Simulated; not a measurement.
# H₂O (triplet): correlated methods under varied settings at distance H1–H2 along a hydrogen transfer = 1.039 Å

What do other methods and options give for H₂O (triplet) at this geometry, and how long do they take?

Method: the settings change from run to run; program: unnamed code, Gaussian basis.

4 further runs of the same task are left out: 4 that didn't finish.

## 1. What is computed

The geometry derives from fragments relaxed apart (PBE0/def2-TZVP) and kept rigid, so it is no stationary point. A hydrogen atom is moved between rigid fragments.

3 atoms, charge 0, spin multiplicity 3.

Atoms are counted from 1 here; the program's logs count them from 0.

Bond lengths: H2–O3 1.210 Å.

## 2. CCSD/6-31G

in.yaml

```yaml
crystal:
  periodic: [false, false, false]
  atoms:
    - {symbol: H, position_ang: [0.000000, 0.000000, -1.096000]}
    - {symbol: H, position_ang: [0.000000, 0.000000, -0.057000]}
    - {symbol: O, position_ang: [0.000000, 0.000000, 1.153000]}
basis:
  gaussian: {orbitals: 6-31G}
magnetization: {spin_polarized: true, initial_magnetization: 2}
hamiltonian: {xc: {name: PBE}}
correlation: {method: ccsd, electrons: outside_noble_gas}
```

The run is started by

```console
$ dft run in.yaml --threads 1 --pin off --events-out ev --progress --plain --max-ram 2393MiB
```

Standard output, shortened:

```text
Functional definition: PBE
  name "PBE"
  cite "Perdew, Burke & Ernzerhof, Phys. Rev. Lett. 77, 3865 (1996) doi:10.1103/PhysRevLett.77.3865"
  parent pbe
[...]
139 factors; integrals over basis functions are off by at most 7.2e-4 eV
[...]
mean field -2071.38065993 eV, -76.1218352201 hartree, gradient 7.3e-6 eV, S^2 2.008352; 7 other end points of the search recorded, 0 dependent functions left out
1 core orbitals not correlated: weight in the atoms' cores, before any rotation towards them, 1.000 or more for the frozen orbitals, at most 0.000 for the correlated occupied ones
reference -2063.39068146 eV, -75.8282089273 hartree; 5, 3 occupied and 7, 9 virtual orbitals, 139 factors
second order -2.65426697 eV of doubles, -0.19223860 eV of singles
cycle   1  -2.97915675 eV  change   -1.3e-1 eV  update   3.9e-2
[...]
cycle  10  -3.12351900 eV  change   -3.6e-6 eV  update   7.4e-6
Total energy: -2066.51420046 eV, -75.9429961334 hartree
```

Run time: 0.87 s. Hardware: 1 thread of Arm Neoverse V1, shared host.

From the report: ⟨S²⟩ of the determinant 2.008 (pure triplet: 2.00); correlation -3.1235 eV; T1 0.015; largest double amplitude 0.10. The orbitals are Kohn-Sham ones, so correlation energy and T1 don't compare with those on Hartree-Fock orbitals.

## 3. NEVPT4(SD)(2,3)/6-31G

in.yaml

```yaml
crystal:
  periodic: [false, false, false]
  atoms:
    - {symbol: H, position_ang: [0.000000, 0.000000, -1.096000]}
    - {symbol: H, position_ang: [0.000000, 0.000000, -0.057000]}
    - {symbol: O, position_ang: [0.000000, 0.000000, 1.153000]}
basis:
  gaussian: {orbitals: 6-31G}
magnetization: {spin_polarized: false, initial_magnetization: 2}
hamiltonian: {pseudopotentials: {relativity: scalar}}
correlation: {method: fic_nevpt4_sd, electrons: valence, active_space: {window: {electrons: 2, orbitals: 3}}}
accuracy: high
```

Launched as before.

Standard output, shortened:

```text
Functional definition: HF
  name "HF"
  cite "Fock, Z. Phys. 61, 126 (1930) doi:10.1007/BF01340294"
  parent pbe
[...]
220 factors; integrals over basis functions are off by at most 1.1e-8 eV
[...]
mean field -2064.52432185 eV, -75.8698694433 hartree, gradient 9.7e-8 eV, S^2 2.000000; 11 other end points of the search recorded, 0 dependent functions left out
reference -2064.52432185 eV, -75.8698694433 hartree; 6, 4 occupied and 7, 9 virtual orbitals, 220 factors
state -2064.52432185 eV, -75.8698694433 hartree
state -2064.52432185 eV, -75.8698694433 hartree; corrected -2067.80471427 eV, -75.9904216410 hartree
WARN: 1 active orbitals are nearly empty or full. The corrections depend on them more than the energy does, and are more stable in an active space without them
Total energy: -2067.80471427 eV, -75.9904216410 hartree
Relativity: scalar
```

Wall time 0.42 s (1 thread of Arm Neoverse V1, shared host).

From the report: 4 determinants; active occupations 1.00, 1.00, 0.00. The report marks this result as in doubt.

## 4. CISDTQ/6-31G

Edit in.yaml of step 3 so:

```diff
@@ -9,4 +9,3 @@
 magnetization: {spin_polarized: false, initial_magnetization: 2}
-hamiltonian: {pseudopotentials: {relativity: scalar}}
-correlation: {method: fic_nevpt4_sd, electrons: valence, active_space: {window: {electrons: 2, orbitals: 3}}}
+correlation: {active_space: {ras: {orbitals: [3, 2, 7], electrons: 8, max_holes: 4, max_particles: 4}, fixed_orbitals: true}}
 accuracy: high
```

The command is unchanged.

Standard output:

```text
Functional definition: HF
  name "HF"
  cite "Fock, Z. Phys. 61, 126 (1930) doi:10.1007/BF01340294"
  parent pbe
  exchange = exact_x
  correlation = 0
220 factors; integrals over basis functions are off by at most 3.2e-9 eV
mean field evaluation 1: about -2062.6136 eV, gradient 1.0e1 eV
mean field evaluation 2: about -2062.6153 eV, gradient 1.0e1 eV
mean field evaluation 4: about -2063.1650 eV, gradient 1.4e0 eV
mean field evaluation 8: about -2063.1785 eV, gradient 2.4e-1 eV
mean field evaluation 16: about -2063.1894 eV, gradient 1.1e-5 eV
mean field evaluation 32: about -2063.1894 eV, gradient 4.1e-2 eV
mean field evaluation 64: about -2061.1656 eV, gradient 1.1e1 eV
mean field evaluation 96: about -2063.1885 eV, gradient 1.5e-1 eV
mean field -2063.18942882 eV, -75.8208130292 hartree, gradient 8.9e-8 eV, S^2 2.000000; 11 other end points of the search recorded, 0 dependent functions left out
reference -2063.18942882 eV, -75.8208130292 hartree; 6, 4 occupied and 7, 9 virtual orbitals, 220 factors
state -2066.57328555 eV, -75.9451674702 hartree
Total energy: -2066.57328555 eV, -75.9451674702 hartree
```

Wall time 0.87 s (1 thread of Arm Neoverse V1, shared host).

From the report: 24,486 determinants.

## 5. CCSD on ROHF/x2c-TZVPPall

in.yaml

```yaml
crystal:
  periodic: [false, false, false]
  atoms:
    - {symbol: H, position_ang: [0.000000, 0.000000, -1.096000]}
    - {symbol: H, position_ang: [0.000000, 0.000000, -0.057000]}
    - {symbol: O, position_ang: [0.000000, 0.000000, 1.153000]}
basis:
  gaussian: {orbitals: x2c-TZVPPall}
magnetization: {spin_polarized: false, initial_magnetization: 2}
correlation: {method: ccsd, electrons: outside_noble_gas, diis_vectors: 1}
```

Same command.

Standard output, shortened:

```text
Functional definition: HF
  name "HF"
  cite "Fock, Z. Phys. 61, 126 (1930) doi:10.1007/BF01340294"
  parent pbe
[...]
354 factors; integrals over basis functions are off by at most 1.1e-3 eV
[...]
mean field -2065.93251554 eV, -75.9216196066 hartree, gradient 2.8e-6 eV, S^2 2.000000; 9 other end points of the search recorded, 0 dependent functions left out
[...]
determinant -2065.93251554 eV, -75.9216196066 hartree, with singles and doubles -2072.67613908 eV, -76.1694432007 hartree
determinant -2065.15016218 eV, -75.8928686512 hartree, with singles and doubles -2070.99888791 eV, -76.1078053572 hartree
1 core orbitals not correlated: weight in the atoms' cores, before any rotation towards them, 1.000 or more for the frozen orbitals, at most 0.000 for the correlated occupied ones
reference -2065.93251554 eV, -75.9216196066 hartree; 5, 3 occupied and 53, 55 virtual orbitals, 354 factors
second order -5.98013960 eV of doubles, -0.27983385 eV of singles
cycle   1  -6.67707687 eV  change   -7.0e-1 eV  update   1.5e-2
[...]
cycle  11  -6.69649153 eV  change    4.2e-6 eV  update   9.1e-6
Total energy: -2072.62900707 eV, -76.1677111314 hartree
Relativity: scalar
```

It took 1.7 s on 1 thread of Arm Neoverse V1, shared host.

From the report: correlation -6.6965 eV; T1 0.030; largest double amplitude 0.08.

## 6. CCSDT/6-31G

in.yaml

```yaml
crystal:
  periodic: [false, false, false]
  atoms:
    - {symbol: H, position_ang: [0.000000, 0.000000, -1.096000]}
    - {symbol: H, position_ang: [0.000000, 0.000000, -0.057000]}
    - {symbol: O, position_ang: [0.000000, 0.000000, 1.153000]}
basis:
  gaussian: {orbitals: 6-31G}
magnetization: {spin_polarized: true, initial_magnetization: 2}
hamiltonian: {xc: {name: PBE0}}
correlation: {method: ccsdt, electrons: outside_noble_gas}
```

The command is unchanged.

Standard output, shortened:

```text
Functional definition: PBE0
  name "PBE0"
  cite "Adamo & Barone, J. Chem. Phys. 110, 6158 (1999) doi:10.1063/1.478522"
  cite "Perdew, Burke & Ernzerhof, Phys. Rev. Lett. 77, 3865 (1996) doi:10.1103/PhysRevLett.77.3865"
  parent pbe
[...]
211 factors; integrals over basis functions are off by at most 2.6e-8 eV
[...]
mean field -2071.40216922 eV, -76.1226256721 hartree, gradient 7.3e-6 eV, S^2 2.017806; 2 other end points of the search recorded, 0 dependent functions left out
1 core orbitals not correlated: weight in the atoms' cores, before any rotation towards them, 1.000 or more for the frozen orbitals, at most 0.000 for the correlated occupied ones
reference -2063.54665069 eV, -75.8339406908 hartree; 5, 3 occupied and 7, 9 virtual orbitals, 211 factors
second order -2.55949336 eV of doubles, -0.11030803 eV of singles
cycle   1  -2.82333785 eV  change   -1.5e-1 eV  update   4.2e-2
[...]
cycle  14  -3.01519885 eV  change    8.1e-7 eV  update   6.9e-7
Total energy: -2066.56184954 eV, -75.9447472047 hartree
```

It took 0.93 s on 1 thread of Arm Neoverse V1, shared host.

From the report: ⟨S²⟩ of the determinant 2.018 (pure triplet: 2.00); correlation -3.0152 eV; T1 0.009; largest double amplitude 0.11. The orbitals are Kohn-Sham ones, so correlation energy and T1 don't compare with those on Hartree-Fock orbitals.

## 7. CCSDT(Q) on UHF/6-31G

Edit in.yaml of step 6 so:

```diff
@@ -9,3 +9,4 @@
 magnetization: {spin_polarized: true, initial_magnetization: 2}
-hamiltonian: {xc: {name: PBE0}}
-correlation: {method: ccsdt, electrons: outside_noble_gas}
+correlation: {method: ccsdt_q, electrons: valence}
+scf: {lower_state_search: off}
+output: {forces: true}
```

The command is unchanged.

Standard output, shortened:

```text
Functional definition: HF
  name "HF"
  cite "Fock, Z. Phys. 61, 126 (1930) doi:10.1007/BF01340294"
  parent pbe
[...]
211 factors; integrals over basis functions are off by at most 2.6e-8 eV
[...]
mean field -2063.77088496 eV, -75.8421811481 hartree, gradient 2.8e-6 eV, S^2 2.077983; 0 other end points of the search recorded, 0 dependent functions left out
1 core orbitals not correlated: weight in the atoms' cores, before any rotation towards them, 1.000 or more for the frozen orbitals, at most 0.000 for the correlated occupied ones
reference -2063.77088496 eV, -75.8421811481 hartree; 5, 3 occupied and 7, 9 virtual orbitals, 211 factors
second order -2.25420932 eV of doubles, -0.00000000 eV of singles
cycle   1  -2.50407367 eV  change   -2.5e-1 eV  update   5.2e-2
[...]
cycle  15  -2.79939656 eV  change   -4.4e-7 eV  update   2.5e-7
perturbative correction -0.00560812 eV, -0.0002060947 hartree
[...]
Total energy: -2066.57588964 eV, -75.9452631690 hartree
Atom 0 at     0.000000     0.000000    -1.096000 Å, force     0.000000    -0.000000     0.729735 eV/Å
Atom 1 at     0.000000     0.000000    -0.057000 Å, force     0.000000     0.000000    -0.479176 eV/Å
Atom 2 at     0.000000     0.000000     1.153000 Å, force     0.000000    -0.000000    -0.250559 eV/Å
Dipole moment:     0.000000     0.000000    -0.269460 e Å
Checks for a lower state left out: starts, cluster_reference, orbital_swaps, neighbouring_geometries, increment
```

It took 5 s on 1 thread of Arm Neoverse V1, shared host.

From the report: ⟨S²⟩ of the determinant 2.078 (pure triplet: 2.00); correlation -2.8050 eV; T1 0.024; largest double amplitude 0.10.

## 8. CASSCF(2,4)/6-31G

in.yaml

```yaml
crystal:
  periodic: [false, false, false]
  atoms:
    - {symbol: H, position_ang: [0.000000, 0.000000, -1.096000]}
    - {symbol: H, position_ang: [0.000000, 0.000000, -0.057000]}
    - {symbol: O, position_ang: [0.000000, 0.000000, 1.153000]}
basis:
  gaussian: {orbitals: 6-31G}
magnetization: {spin_polarized: false, initial_magnetization: 2}
correlation: {active_space: {window: {electrons: 2, orbitals: 4}}}
output: {forces: true}
```

Same command.

Standard output, shortened:

```text
Functional definition: HF
  name "HF"
  cite "Fock, Z. Phys. 61, 126 (1930) doi:10.1007/BF01340294"
  parent pbe
[...]
139 factors; integrals over basis functions are off by at most 7.2e-4 eV
[...]
mean field -2063.18936195 eV, -75.8208105718 hartree, gradient 7.5e-7 eV, S^2 2.000000; 11 other end points of the search recorded, 0 dependent functions left out
reference -2063.18936195 eV, -75.8208105718 hartree; 6, 4 occupied and 7, 9 virtual orbitals, 139 factors
state -2063.30014870 eV, -75.8248819097 hartree
[...]
Total energy: -2063.30014870 eV, -75.8248819097 hartree
Atom 0 at     0.000000     0.000000    -1.096000 Å, force    -0.000000     0.000000     2.588207 eV/Å
Atom 1 at     0.000000     0.000000    -0.057000 Å, force    -0.000000     0.000000    -3.297347 eV/Å
Atom 2 at     0.000000     0.000000     1.153000 Å, force     0.000000    -0.000000     0.709140 eV/Å
Dipole moment:     0.000000    -0.000000    -0.184353 e Å
```

It took 0.24 s on 1 thread of Arm Neoverse V1, shared host.

From the report: 16 determinants; active occupations 1.00, 1.00, 0.00, 0.00.

## 9. NEVPT4(SD)(10,6)/6-31++G**

in.yaml

```yaml
crystal:
  periodic: [false, false, false]
  atoms:
    - {symbol: H, position_ang: [0.000000, 0.000000, -1.096000]}
    - {symbol: H, position_ang: [0.000000, 0.000000, -0.057000]}
    - {symbol: O, position_ang: [0.000000, 0.000000, 1.153000]}
basis:
  gaussian: {orbitals: "6-31++G**"}
magnetization: {spin_polarized: false, initial_magnetization: 2}
correlation: {method: fic_nevpt4_sd, electrons: all, active_space: {window: {electrons: 10, orbitals: 6}, states: [{multiplicity: 3, weights: [1, 0.5, 1, 1]}]}}
accuracy: high
```

Launched as before.

Standard output, shortened:

```text
Functional definition: HF
  name "HF"
  cite "Fock, Z. Phys. 61, 126 (1930) doi:10.1007/BF01340294"
  parent pbe
[...]
493 factors; integrals over basis functions are off by at most 3.4e-9 eV
[...]
mean field -2063.68453633 eV, -75.8390078945 hartree, gradient 3.3e-8 eV, S^2 2.000000; 9 other end points of the search recorded, 0 dependent functions left out
reference -2063.68453633 eV, -75.8390078945 hartree; 6, 4 occupied and 25, 27 virtual orbitals, 493 factors
state -2063.51642712 eV, -75.8328299949 hartree
state -2063.51060448 eV, -75.8326160168 hartree
state -2061.88642641 eV, -75.7729285737 hartree
state -2057.90060834 eV, -75.6264524613 hartree
state -2063.51642712 eV, -75.8328299949 hartree; corrected -2068.96735219 eV, -76.0331477964 hartree
state -2063.51060448 eV, -75.8326160168 hartree; corrected -2068.96481249 eV, -76.0330544645 hartree
state -2061.88642641 eV, -75.7729285737 hartree; corrected -2067.22246199 eV, -75.9690242644 hartree
state -2057.90060834 eV, -75.6264524613 hartree; corrected -2064.29017806 eV, -75.8612648177 hartree
Total energy: -2067.13211385 eV, -75.9657040316 hartree
```

Wall time 0.99 s (1 thread of Arm Neoverse V1, shared host).

From the report: 8 determinants; active occupations (of the averaged states) 2.00, 2.00, 1.71, 1.57, 1.43, 1.29.

## 10. All runs side by side

Where basis and cores are those of an earlier FCI/6-31G run (-2066.5760 eV), and the state is the same kind, the miss against it is given. † marks a result that the program doubts.

```csv
level,correlated,functions,energy (eV),from FCI (meV),time
CCSD/6-31G (on PBE orbitals),outside noble gas,13,-2066.5142,61.8,0.87 s
"NEVPT4(SD)(2,3)/6-31G (relativity set) †",valence,13,-2067.8047,,0.42 s
CISDTQ/6-31G,outside noble gas,13,-2066.5733,2.7,0.87 s
CCSD on ROHF/x2c-TZVPPall,outside noble gas,59,-2072.6290,,1.7 s
CCSDT/6-31G (on PBE0 orbitals),outside noble gas,13,-2066.5618,14.1,0.93 s
CCSDT(Q) on UHF/6-31G,valence,13,-2066.5759,0.1,5 s
"CASSCF(2,4)/6-31G",,13,-2063.3001,3275.8,0.24 s
"NEVPT4(SD)(10,6)/6-31++G** (mean of several states)",all,31,-2067.1321,,0.99 s
```

## 11. What came out

| quantity | value |
| --- | --- |
| runs | 8 |
| quickest | CASSCF(2,4)/6-31G, 0.24 s |
| slowest | CCSDT(Q) on UHF/6-31G, 5 s |

In words: Total energies in different bases, with other cores or another treatment of relativity can't be set against each other. CCSDT(Q) on UHF/6-31G took 21 times as long as CASSCF(2,4)/6-31G; the jobs differ in more than the method. Among the correlated runs with a miss given, it spans +0 to +62 meV. Hartree-Fock, CASSCF and CASCI lack dynamic correlation by design. Cores frozen from Kohn-Sham orbitals shift the total energy.
